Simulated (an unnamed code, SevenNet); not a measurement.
# 1T (CdI2-type) ZrS2: properties by level of theory

Reference values: lattice constant a 3.662 Å (measured, temperature not stated, no zero-point or thermal correction; as tabulated in Björkman (2014), arXiv:1406.2436); lattice parameter c 5.805 Å (measured, temperature not stated, zero-point anharmonic expansion removed (computed with revB86b-DF2); no thermal correction; as tabulated in Björkman (2014), arXiv:1406.2436).

```csv
level (code),lattice parameter a (Å),lattice parameter c (Å)
SevenNet-0,3.688,…
PBE-D3(BJ) (unnamed code),3.635,…
r²SCAN-D4 (unnamed code),…,5.933
LC-ωPBE (unnamed code),3.668,…
PBE0-D3(BJ) (unnamed code),3.629,5.676
```

Problem. Complete the blanks.

Solution. 
- SevenNet-0, lattice parameter c (Å): 6.701
- PBE-D3(BJ) (unnamed code), lattice parameter c (Å): 5.720
- r²SCAN-D4 (unnamed code), lattice parameter a (Å): 3.680
- LC-ωPBE (unnamed code), lattice parameter c (Å): 6.353

Differences from the reference values (errors of the level alone only where the reference is corrected to a static lattice):

| level | lattice constant a (%) | lattice parameter c (%) |
|---|---|---|
| SevenNet-0 | +0.71 | +15.4 |
| PBE-D3(BJ) | -0.74 | -1.46 |
| r²SCAN-D4 | +0.49 | +2.20 |
| LC-ωPBE | +0.16 | +9.44 |
| PBE0-D3(BJ) | -0.90 | -2.22 |

Nearest: lattice constant a, not ranked (reference at room or unstated temperature); lattice parameter c, not ranked (reference at room or unstated temperature).

Machine-learned potentials (SevenNet-0) are trained on DFT data: a solid inside that data is no test of them.

Caveats: the cell comes from a level without a dispersion term, which matters for the spacing of layers, chains or molecules (LC-ωPBE, and SevenNet-0, which is trained on PBE and PBE+U data). The unnamed code's density-functional and Hartree–Fock values are scalar-relativistic unless marked +SOC, with PAW data made under PBE.

Differences are worked out from the printed values.

The computed numbers hold no vibrational or temperature effects.
